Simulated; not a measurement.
# BSiH₃ (triplet): wB97M-V, B2PLYP, RPA-PBE over a scan of the distance B1–H4 along a hydrogen transfer, cc-pVDZ, part 2 of 3

Gaussian basis; cc-pVDZ, all electrons in the functionals, frozen cores in the correlation of double hybrids and RPA. The steps go on from the part before.

### 9 wB97M-V, 1.478 Å

in.yaml

```yaml
crystal:
  periodic: [false, false, false]
  atoms:
    - {symbol: B, position_ang: [-1.993313, 0.000000, 0.000000]}
    - {symbol: H, position_ang: [-2.590046, 1.033571, 0.000000]}
    - {symbol: H, position_ang: [-2.590046, -1.033571, 0.000000]}
    - {symbol: H, position_ang: [-0.515313, 0.000000, 0.000000]}
    - {symbol: Si, position_ang: [0.971687, 0.000000, 0.000000]}
basis:
  gaussian: {orbitals: cc-pVDZ}
magnetization: {spin_polarized: true, initial_magnetization: 2}
hamiltonian: {xc: {name: wB97M-V}}
output: {forces: true, orbitals: {seedname: orbitals}}
```

The run is started by

```
dft run in.yaml --threads 1 --pin off --events-out ev --progress --plain --max-ram 2393MiB
```

The program printed:

```text
Functional definition: wB97M-V
  name "wB97M-V"
  cite "Mardirossian & Head-Gordon, J. Chem. Phys. 144, 214110 (2016) doi:10.1063/1.4952647"
  cite "Becke, J. Chem. Phys. 107, 8554 (1997) doi:10.1063/1.475007"
  cite "Vydrov & Van Voorhis, J. Chem. Phys. 133, 244103 (2010) doi:10.1063/1.3521275"
  # Of w^i u^j: cxij and so on, Table III.
  parameter omega = 0.3/bohr
  parameter cx = 0.15
  parameter cx01 = 1.007
  parameter cx10 = 0.259
  parameter css00 = 0.443
  parameter css04 = -1.437
  parameter css10 = -4.535
  parameter css20 = -3.390
  parameter css43 = 4.278
  parameter cos00 = 1.000
  parameter cos10 = 1.358
  parameter cos20 = 2.924
  parameter cos21 = -8.812
  parameter cos60 = -1.390
  parameter cos61 = 9.142
  parameter b = 6.0
  parameter c = 0.01
  gx(w, u) = 1 - cx + cx01*u + cx10*w
  gss(w, u) = css00 + css04*u^4 + css10*w + css20*w^2 + css43*w^4*u^3
  gos(w, u) = cos00 + cos10*w + (cos20 + cos21*u)*w^2 + (cos60 + cos61*u)*w^6
  exchange = spin_sum(e_x_unif_sr(omega)*gx(b97_w, b97_u_x)) + cx*exact_x_sr(omega) + exact_x_lr(omega)
  correlation = spin_sum(e_c_pw_mod_same_spin*gss(b97_w, b97_u_same))
      + integral(e_c_pw_mod_opposite_spin*gos(b97_w_opposite, b97_u_opposite)) + vv10(b, c)
447 factors; integrals over basis functions are off by at most 1.0e-3 eV
169 factors; integrals over basis functions are off by at most 1.7e-5 eV
mean field evaluation 1: about -8595.2285 eV, gradient 6.8e0 eV
mean field evaluation 2: about -8595.5844 eV, gradient 4.9e0 eV
mean field evaluation 4: about -8595.8117 eV, gradient 4.3e-1 eV
mean field evaluation 8: about -8595.8785 eV, gradient 7.7e-2 eV
mean field evaluation 16: about -8595.8794 eV, gradient 1.3e-3 eV
mean field evaluation 32: about -8595.1012 eV, gradient 3.4e0 eV
mean field -8595.87940792 eV, -315.8927417449 hartree, gradient 5.6e-5 eV, S^2 2.003118; 5 other end points of the search recorded, 0 dependent functions left out
the calculation of the forces begins
reference -8595.87944135 eV, -315.8927429734 hartree; 12, 10 occupied and 35, 37 virtual orbitals, 447 factors
Total energy: -8595.87944135 eV, -315.8927429734 hartree
Atom 0 at    -1.993313     0.000000     0.000000 Å, force     1.943090     0.000000    -0.000000 eV/Å
Atom 1 at    -2.590046     1.033571     0.000000 Å, force     0.544971     0.327657     0.000000 eV/Å
Atom 2 at    -2.590046    -1.033571     0.000000 Å, force     0.544971    -0.327657    -0.000000 eV/Å
Atom 3 at    -0.515313     0.000000     0.000000 Å, force    -5.355141    -0.000000    -0.000000 eV/Å
Atom 4 at     0.971687     0.000000     0.000000 Å, force     2.322109     0.000000     0.000000 eV/Å
Dipole moment:    -0.429741     0.000000     0.000000 e Å
```

Wall time 2.8 s (1 thread of AMD EPYC 9R45, shared host).

From the report: ⟨S²⟩ of the determinant 2.003 (pure triplet: 2.00).

From 1.194 Å: +0.825 eV.

### 10 wB97M-V, 1.525 Å

in.yaml

```yaml
crystal:
  periodic: [false, false, false]
  atoms:
    - {symbol: B, position_ang: [-1.994443, 0.000000, 0.000000]}
    - {symbol: H, position_ang: [-2.591176, 1.033571, 0.000000]}
    - {symbol: H, position_ang: [-2.591176, -1.033571, 0.000000]}
    - {symbol: H, position_ang: [-0.469443, 0.000000, 0.000000]}
    - {symbol: Si, position_ang: [0.970557, 0.000000, 0.000000]}
basis:
  gaussian: {orbitals: cc-pVDZ}
magnetization: {spin_polarized: true, initial_magnetization: 2}
hamiltonian: {xc: {name: wB97M-V}}
output: {forces: true, orbitals: {seedname: orbitals}}
```

The command is unchanged.

The program printed:

```text
Functional definition: wB97M-V
  name "wB97M-V"
  cite "Mardirossian & Head-Gordon, J. Chem. Phys. 144, 214110 (2016) doi:10.1063/1.4952647"
  cite "Becke, J. Chem. Phys. 107, 8554 (1997) doi:10.1063/1.475007"
  cite "Vydrov & Van Voorhis, J. Chem. Phys. 133, 244103 (2010) doi:10.1063/1.3521275"
  # Of w^i u^j: cxij and so on, Table III.
  parameter omega = 0.3/bohr
  parameter cx = 0.15
  parameter cx01 = 1.007
  parameter cx10 = 0.259
  parameter css00 = 0.443
  parameter css04 = -1.437
  parameter css10 = -4.535
  parameter css20 = -3.390
  parameter css43 = 4.278
  parameter cos00 = 1.000
  parameter cos10 = 1.358
  parameter cos20 = 2.924
  parameter cos21 = -8.812
  parameter cos60 = -1.390
  parameter cos61 = 9.142
  parameter b = 6.0
  parameter c = 0.01
  gx(w, u) = 1 - cx + cx01*u + cx10*w
  gss(w, u) = css00 + css04*u^4 + css10*w + css20*w^2 + css43*w^4*u^3
  gos(w, u) = cos00 + cos10*w + (cos20 + cos21*u)*w^2 + (cos60 + cos61*u)*w^6
  exchange = spin_sum(e_x_unif_sr(omega)*gx(b97_w, b97_u_x)) + cx*exact_x_sr(omega) + exact_x_lr(omega)
  correlation = spin_sum(e_c_pw_mod_same_spin*gss(b97_w, b97_u_same))
      + integral(e_c_pw_mod_opposite_spin*gos(b97_w_opposite, b97_u_opposite)) + vv10(b, c)
447 factors; integrals over basis functions are off by at most 1.2e-3 eV
169 factors; integrals over basis functions are off by at most 1.7e-5 eV
mean field evaluation 1: about -8595.0888 eV, gradient 6.1e0 eV
mean field evaluation 2: about -8595.4000 eV, gradient 4.0e0 eV
mean field evaluation 4: about -8595.5519 eV, gradient 3.3e-1 eV
mean field evaluation 8: about -8595.6070 eV, gradient 8.6e-2 eV
mean field evaluation 16: about -8595.6084 eV, gradient 1.8e-3 eV
mean field evaluation 32: about -8595.4835 eV, gradient 1.6e0 eV
mean field -8595.60844793 eV, -315.8827841486 hartree, gradient 3.7e-5 eV, S^2 2.003084; 4 other end points of the search recorded, 0 dependent functions left out
the calculation of the forces begins
reference -8595.60848135 eV, -315.8827853770 hartree; 12, 10 occupied and 35, 37 virtual orbitals, 447 factors
Total energy: -8595.60848135 eV, -315.8827853770 hartree
Atom 0 at    -1.994443     0.000000     0.000000 Å, force     1.963396     0.000000    -0.000000 eV/Å
Atom 1 at    -2.591176     1.033571     0.000000 Å, force     0.612733     0.362037     0.000000 eV/Å
Atom 2 at    -2.591176    -1.033571     0.000000 Å, force     0.612733    -0.362037    -0.000000 eV/Å
Atom 3 at    -0.469443     0.000000     0.000000 Å, force    -6.188774     0.000000    -0.000000 eV/Å
Atom 4 at     0.970557     0.000000     0.000000 Å, force     2.999912     0.000000     0.000000 eV/Å
Dipole moment:    -0.432392     0.000000     0.000000 e Å
```

Run time: 2.7 s. Hardware: 1 thread of AMD EPYC 9R45, shared host.

From the report: ⟨S²⟩ of the determinant 2.003 (pure triplet: 2.00).

From 1.194 Å: +1.096 eV.

### 11 B2PLYP, 1.110 Å

in.yaml

```yaml
crystal:
  periodic: [false, false, false]
  atoms:
    - {symbol: B, position_ang: [-1.984464, 0.000000, 0.000000]}
    - {symbol: H, position_ang: [-2.581198, 1.033571, 0.000000]}
    - {symbol: H, position_ang: [-2.581198, -1.033571, 0.000000]}
    - {symbol: H, position_ang: [-0.874464, 0.000000, 0.000000]}
    - {symbol: Si, position_ang: [0.980536, 0.000000, 0.000000]}
basis:
  gaussian: {orbitals: cc-pVDZ}
magnetization: {spin_polarized: true, initial_magnetization: 2}
hamiltonian: {xc: {name: B2PLYP}}
correlation: {electrons: outside_noble_gas}
```

Launched as before.

The program printed (excerpt; [...] marks lines left out):

```text
Functional definition: B2PLYP
  name "B2PLYP"
  cite "Grimme, J. Chem. Phys. 124, 034108 (2006) doi:10.1063/1.2148954"
  cite "Becke, Phys. Rev. A 38, 3098 (1988) doi:10.1103/PhysRevA.38.3098"
  cite "Lee, Yang & Parr, Phys. Rev. B 37, 785 (1988) doi:10.1103/PhysRevB.37.785"
[...]
445 factors; integrals over basis functions are off by at most 1.2e-3 eV
[...]
mean field -8592.24633018 eV, -315.7592286005 hartree, gradient 5.8e-6 eV, S^2 2.009363; 6 other end points of the search recorded, 0 dependent functions left out
6 core orbitals not correlated: weight in the atoms' cores, before any rotation towards them, 1.000 or more for the frozen orbitals, at most 0.000 for the correlated occupied ones
reference -8592.24645838 eV, -315.7592333115 hartree; 6, 4 occupied and 35, 37 virtual orbitals, 445 factors
second order -4.98114938 eV of doubles, -0.00000000 eV of singles
Total energy: -8593.59136871 eV, -315.8086578546 hartree
```

It took 0.99 s on 1 thread of AMD EPYC 9R45, shared host.

From the report: ⟨S²⟩ of the determinant 2.009 (pure triplet: 2.00).

### 12 B2PLYP, 1.194 Å

in.yaml

```yaml
crystal:
  periodic: [false, false, false]
  atoms:
    - {symbol: B, position_ang: [-1.986471, 0.000000, 0.000000]}
    - {symbol: H, position_ang: [-2.583204, 1.033571, 0.000000]}
    - {symbol: H, position_ang: [-2.583204, -1.033571, 0.000000]}
    - {symbol: H, position_ang: [-0.793006, 0.000000, 0.000000]}
    - {symbol: Si, position_ang: [0.978529, 0.000000, 0.000000]}
basis:
  gaussian: {orbitals: cc-pVDZ}
magnetization: {spin_polarized: true, initial_magnetization: 2}
hamiltonian: {xc: {name: B2PLYP}}
correlation: {electrons: outside_noble_gas}
```

Same command.

The program printed (excerpt; [...] marks lines left out):

```text
Functional definition: B2PLYP
  name "B2PLYP"
  cite "Grimme, J. Chem. Phys. 124, 034108 (2006) doi:10.1063/1.2148954"
  cite "Becke, Phys. Rev. A 38, 3098 (1988) doi:10.1103/PhysRevA.38.3098"
  cite "Lee, Yang & Parr, Phys. Rev. B 37, 785 (1988) doi:10.1103/PhysRevB.37.785"
[...]
446 factors; integrals over basis functions are off by at most 1.2e-3 eV
[...]
mean field -8592.34291885 eV, -315.7627781686 hartree, gradient 6.6e-6 eV, S^2 2.009802; 6 other end points of the search recorded, 0 dependent functions left out
6 core orbitals not correlated: weight in the atoms' cores, before any rotation towards them, 1.000 or more for the frozen orbitals, at most 0.000 for the correlated occupied ones
reference -8592.34304643 eV, -315.7627828571 hartree; 6, 4 occupied and 35, 37 virtual orbitals, 446 factors
second order -5.06775101 eV of doubles, -0.00000000 eV of singles
Total energy: -8593.71133920 eV, -315.8130666890 hartree
```

Wall time 1.1 s (1 thread of AMD EPYC 9R45, shared host).

From the report: ⟨S²⟩ of the determinant 2.010 (pure triplet: 2.00).

### 13 B2PLYP, 1.241 Å

in.yaml

```yaml
crystal:
  periodic: [false, false, false]
  atoms:
    - {symbol: B, position_ang: [-1.987614, 0.000000, 0.000000]}
    - {symbol: H, position_ang: [-2.584347, 1.033571, 0.000000]}
    - {symbol: H, position_ang: [-2.584347, -1.033571, 0.000000]}
    - {symbol: H, position_ang: [-0.746614, 0.000000, 0.000000]}
    - {symbol: Si, position_ang: [0.977386, 0.000000, 0.000000]}
basis:
  gaussian: {orbitals: cc-pVDZ}
magnetization: {spin_polarized: true, initial_magnetization: 2}
hamiltonian: {xc: {name: B2PLYP}}
correlation: {electrons: outside_noble_gas}
```

The command is unchanged.

The program printed (excerpt; [...] marks lines left out):

```text
Functional definition: B2PLYP
  name "B2PLYP"
  cite "Grimme, J. Chem. Phys. 124, 034108 (2006) doi:10.1063/1.2148954"
  cite "Becke, Phys. Rev. A 38, 3098 (1988) doi:10.1103/PhysRevA.38.3098"
  cite "Lee, Yang & Parr, Phys. Rev. B 37, 785 (1988) doi:10.1103/PhysRevB.37.785"
[...]
446 factors; integrals over basis functions are off by at most 1.2e-3 eV
[...]
mean field -8592.30763394 eV, -315.7614814721 hartree, gradient 7.7e-6 eV, S^2 2.009998; 2 other end points of the search recorded, 0 dependent functions left out
6 core orbitals not correlated: weight in the atoms' cores, before any rotation towards them, 1.000 or more for the frozen orbitals, at most 0.000 for the correlated occupied ones
reference -8592.30776116 eV, -315.7614861474 hartree; 6, 4 occupied and 35, 37 virtual orbitals, 446 factors
second order -5.12387820 eV of doubles, -0.00000000 eV of singles
Total energy: -8593.69120828 eV, -315.8123268911 hartree
```

Run time: 0.75 s. Hardware: 1 thread of AMD EPYC 9R45, shared host.

From the report: ⟨S²⟩ of the determinant 2.010 (pure triplet: 2.00).

From 1.194 Å: +0.020 eV.

### 14 B2PLYP, 1.288 Å

in.yaml

```yaml
crystal:
  periodic: [false, false, false]
  atoms:
    - {symbol: B, position_ang: [-1.988744, 0.000000, 0.000000]}
    - {symbol: H, position_ang: [-2.585477, 1.033571, 0.000000]}
    - {symbol: H, position_ang: [-2.585477, -1.033571, 0.000000]}
    - {symbol: H, position_ang: [-0.700744, 0.000000, 0.000000]}
    - {symbol: Si, position_ang: [0.976256, 0.000000, 0.000000]}
basis:
  gaussian: {orbitals: cc-pVDZ}
magnetization: {spin_polarized: true, initial_magnetization: 2}
hamiltonian: {xc: {name: B2PLYP}}
correlation: {electrons: outside_noble_gas}
```

Launched as before.

The program printed (excerpt; [...] marks lines left out):

```text
Functional definition: B2PLYP
  name "B2PLYP"
  cite "Grimme, J. Chem. Phys. 124, 034108 (2006) doi:10.1063/1.2148954"
  cite "Becke, Phys. Rev. A 38, 3098 (1988) doi:10.1103/PhysRevA.38.3098"
  cite "Lee, Yang & Parr, Phys. Rev. B 37, 785 (1988) doi:10.1103/PhysRevB.37.785"
[...]
446 factors; integrals over basis functions are off by at most 1.2e-3 eV
[...]
mean field -8592.22157839 eV, -315.7583189890 hartree, gradient 2.6e-6 eV, S^2 2.010145; 2 other end points of the search recorded, 0 dependent functions left out
6 core orbitals not correlated: weight in the atoms' cores, before any rotation towards them, 1.000 or more for the frozen orbitals, at most 0.000 for the correlated occupied ones
reference -8592.22170524 eV, -315.7583236506 hartree; 6, 4 occupied and 35, 37 virtual orbitals, 446 factors
second order -5.18459238 eV of doubles, -0.00000000 eV of singles
Total energy: -8593.62154518 eV, -315.8097668196 hartree
```

It took 0.78 s on 1 thread of AMD EPYC 9R45, shared host.

From the report: ⟨S²⟩ of the determinant 2.010 (pure triplet: 2.00).

From 1.194 Å: +0.090 eV.

### 15 B2PLYP, 1.336 Å

in.yaml

```yaml
crystal:
  periodic: [false, false, false]
  atoms:
    - {symbol: B, position_ang: [-1.989898, 0.000000, 0.000000]}
    - {symbol: H, position_ang: [-2.586632, 1.033571, 0.000000]}
    - {symbol: H, position_ang: [-2.586632, -1.033571, 0.000000]}
    - {symbol: H, position_ang: [-0.653898, 0.000000, 0.000000]}
    - {symbol: Si, position_ang: [0.975102, 0.000000, 0.000000]}
basis:
  gaussian: {orbitals: cc-pVDZ}
magnetization: {spin_polarized: true, initial_magnetization: 2}
hamiltonian: {xc: {name: B2PLYP}}
correlation: {electrons: outside_noble_gas}
```

Same command.

The program printed (excerpt; [...] marks lines left out):

```text
Functional definition: B2PLYP
  name "B2PLYP"
  cite "Grimme, J. Chem. Phys. 124, 034108 (2006) doi:10.1063/1.2148954"
  cite "Becke, Phys. Rev. A 38, 3098 (1988) doi:10.1103/PhysRevA.38.3098"
  cite "Lee, Yang & Parr, Phys. Rev. B 37, 785 (1988) doi:10.1103/PhysRevB.37.785"
[...]
446 factors; integrals over basis functions are off by at most 1.2e-3 eV
[...]
mean field -8592.08852393 eV, -315.7534293277 hartree, gradient 2.7e-6 eV, S^2 2.010241; 2 other end points of the search recorded, 0 dependent functions left out
6 core orbitals not correlated: weight in the atoms' cores, before any rotation towards them, 1.000 or more for the frozen orbitals, at most 0.000 for the correlated occupied ones
reference -8592.08865035 eV, -315.7534339736 hartree; 6, 4 occupied and 35, 37 virtual orbitals, 446 factors
second order -5.25233528 eV of doubles, -0.00000000 eV of singles
Total energy: -8593.50678088 eV, -315.8055493091 hartree
```

Wall time 0.75 s (1 thread of AMD EPYC 9R45, shared host).

From the report: ⟨S²⟩ of the determinant 2.010 (pure triplet: 2.00).

From 1.194 Å: +0.205 eV.

### 16 B2PLYP, 1.383 Å

in.yaml

```yaml
crystal:
  periodic: [false, false, false]
  atoms:
    - {symbol: B, position_ang: [-1.991028, 0.000000, 0.000000]}
    - {symbol: H, position_ang: [-2.587762, 1.033571, 0.000000]}
    - {symbol: H, position_ang: [-2.587762, -1.033571, 0.000000]}
    - {symbol: H, position_ang: [-0.608028, 0.000000, 0.000000]}
    - {symbol: Si, position_ang: [0.973972, 0.000000, 0.000000]}
basis:
  gaussian: {orbitals: cc-pVDZ}
magnetization: {spin_polarized: true, initial_magnetization: 2}
hamiltonian: {xc: {name: B2PLYP}}
correlation: {electrons: outside_noble_gas}
```

The command is unchanged.

The program printed (excerpt; [...] marks lines left out):

```text
Functional definition: B2PLYP
  name "B2PLYP"
  cite "Grimme, J. Chem. Phys. 124, 034108 (2006) doi:10.1063/1.2148954"
  cite "Becke, Phys. Rev. A 38, 3098 (1988) doi:10.1103/PhysRevA.38.3098"
  cite "Lee, Yang & Parr, Phys. Rev. B 37, 785 (1988) doi:10.1103/PhysRevB.37.785"
[...]
446 factors; integrals over basis functions are off by at most 1.2e-3 eV
[...]
mean field -8591.91863405 eV, -315.7471859897 hartree, gradient 3.3e-6 eV, S^2 2.010283; 2 other end points of the search recorded, 0 dependent functions left out
6 core orbitals not correlated: weight in the atoms' cores, before any rotation towards them, 1.000 or more for the frozen orbitals, at most 0.000 for the correlated occupied ones
reference -8591.91875996 eV, -315.7471906168 hartree; 6, 4 occupied and 35, 37 virtual orbitals, 446 factors
second order -5.32472447 eV of doubles, -0.00000000 eV of singles
Total energy: -8593.35643557 eV, -315.8000242208 hartree
```

Run time: 0.72 s. Hardware: 1 thread of AMD EPYC 9R45, shared host.

From the report: ⟨S²⟩ of the determinant 2.010 (pure triplet: 2.00).

From 1.194 Å: +0.355 eV.

### 17 B2PLYP, 1.430 Å

in.yaml

```yaml
crystal:
  periodic: [false, false, false]
  atoms:
    - {symbol: B, position_ang: [-1.992158, 0.000000, 0.000000]}
    - {symbol: H, position_ang: [-2.588892, 1.033571, 0.000000]}
    - {symbol: H, position_ang: [-2.588892, -1.033571, 0.000000]}
    - {symbol: H, position_ang: [-0.562158, 0.000000, 0.000000]}
    - {symbol: Si, position_ang: [0.972842, 0.000000, 0.000000]}
basis:
  gaussian: {orbitals: cc-pVDZ}
magnetization: {spin_polarized: true, initial_magnetization: 2}
hamiltonian: {xc: {name: B2PLYP}}
correlation: {electrons: outside_noble_gas}
```

Same command.

The program printed (excerpt; [...] marks lines left out):

```text
Functional definition: B2PLYP
  name "B2PLYP"
  cite "Grimme, J. Chem. Phys. 124, 034108 (2006) doi:10.1063/1.2148954"
  cite "Becke, Phys. Rev. A 38, 3098 (1988) doi:10.1103/PhysRevA.38.3098"
  cite "Lee, Yang & Parr, Phys. Rev. B 37, 785 (1988) doi:10.1103/PhysRevB.37.785"
[...]
446 factors; integrals over basis functions are off by at most 1.3e-3 eV
[...]
mean field -8591.71180234 eV, -315.7395850645 hartree, gradient 5.2e-6 eV, S^2 2.010278; 4 other end points of the search recorded, 0 dependent functions left out
6 core orbitals not correlated: weight in the atoms' cores, before any rotation towards them, 1.000 or more for the frozen orbitals, at most 0.000 for the correlated occupied ones
reference -8591.71192759 eV, -315.7395896675 hartree; 6, 4 occupied and 35, 37 virtual orbitals, 446 factors
second order -5.40359796 eV of doubles, -0.00000000 eV of singles
Total energy: -8593.17089904 eV, -315.7932058793 hartree
```

It took 0.87 s on 1 thread of AMD EPYC 9R45, shared host.

From the report: ⟨S²⟩ of the determinant 2.010 (pure triplet: 2.00).

From 1.194 Å: +0.540 eV.

### 18 B2PLYP, 1.478 Å

in.yaml

```yaml
crystal:
  periodic: [false, false, false]
  atoms:
    - {symbol: B, position_ang: [-1.993313, 0.000000, 0.000000]}
    - {symbol: H, position_ang: [-2.590046, 1.033571, 0.000000]}
    - {symbol: H, position_ang: [-2.590046, -1.033571, 0.000000]}
    - {symbol: H, position_ang: [-0.515313, 0.000000, 0.000000]}
    - {symbol: Si, position_ang: [0.971687, 0.000000, 0.000000]}
basis:
  gaussian: {orbitals: cc-pVDZ}
magnetization: {spin_polarized: true, initial_magnetization: 2}
hamiltonian: {xc: {name: B2PLYP}}
correlation: {electrons: outside_noble_gas}
```

Same command.

The program printed (excerpt; [...] marks lines left out):

```text
Functional definition: B2PLYP
  name "B2PLYP"
  cite "Grimme, J. Chem. Phys. 124, 034108 (2006) doi:10.1063/1.2148954"
  cite "Becke, Phys. Rev. A 38, 3098 (1988) doi:10.1103/PhysRevA.38.3098"
  cite "Lee, Yang & Parr, Phys. Rev. B 37, 785 (1988) doi:10.1103/PhysRevB.37.785"
[...]
447 factors; integrals over basis functions are off by at most 1.0e-3 eV
[...]
mean field -8591.46246869 eV, -315.7304222219 hartree, gradient 1.6e-6 eV, S^2 2.010232; 4 other end points of the search recorded, 0 dependent functions left out
6 core orbitals not correlated: weight in the atoms' cores, before any rotation towards them, 1.000 or more for the frozen orbitals, at most 0.000 for the correlated occupied ones
reference -8591.46259308 eV, -315.7304267930 hartree; 6, 4 occupied and 35, 37 virtual orbitals, 447 factors
second order -5.49136736 eV of doubles, -0.00000000 eV of singles
Total energy: -8592.94526226 eV, -315.7849138806 hartree
```

Run time: 0.84 s. Hardware: 1 thread of AMD EPYC 9R45, shared host.

From the report: ⟨S²⟩ of the determinant 2.010 (pure triplet: 2.00).

From 1.194 Å: +0.766 eV.

### 19 B2PLYP, 1.525 Å

in.yaml

```yaml
crystal:
  periodic: [false, false, false]
  atoms:
    - {symbol: B, position_ang: [-1.994443, 0.000000, 0.000000]}
    - {symbol: H, position_ang: [-2.591176, 1.033571, 0.000000]}
    - {symbol: H, position_ang: [-2.591176, -1.033571, 0.000000]}
    - {symbol: H, position_ang: [-0.469443, 0.000000, 0.000000]}
    - {symbol: Si, position_ang: [0.970557, 0.000000, 0.000000]}
basis:
  gaussian: {orbitals: cc-pVDZ}
magnetization: {spin_polarized: true, initial_magnetization: 2}
hamiltonian: {xc: {name: B2PLYP}}
correlation: {electrons: outside_noble_gas}
```

Same command.

The program printed (excerpt; [...] marks lines left out):

```text
Functional definition: B2PLYP
  name "B2PLYP"
  cite "Grimme, J. Chem. Phys. 124, 034108 (2006) doi:10.1063/1.2148954"
  cite "Becke, Phys. Rev. A 38, 3098 (1988) doi:10.1103/PhysRevA.38.3098"
  cite "Lee, Yang & Parr, Phys. Rev. B 37, 785 (1988) doi:10.1103/PhysRevB.37.785"
[...]
447 factors; integrals over basis functions are off by at most 1.2e-3 eV
[...]
mean field -8591.17885853 eV, -315.7199997409 hartree, gradient 5.9e-6 eV, S^2 2.010159; 6 other end points of the search recorded, 0 dependent functions left out
6 core orbitals not correlated: weight in the atoms' cores, before any rotation towards them, 1.000 or more for the frozen orbitals, at most 0.000 for the correlated occupied ones
reference -8591.17898187 eV, -315.7200042734 hartree; 6, 4 occupied and 35, 37 virtual orbitals, 447 factors
second order -5.58478273 eV of doubles, -0.00000000 eV of singles
Total energy: -8592.68687321 eV, -315.7754182580 hartree
```

It took 0.96 s on 1 thread of AMD EPYC 9R45, shared host.

From the report: ⟨S²⟩ of the determinant 2.010 (pure triplet: 2.00).

From 1.194 Å: +1.024 eV.

[end of part 2 of 3]
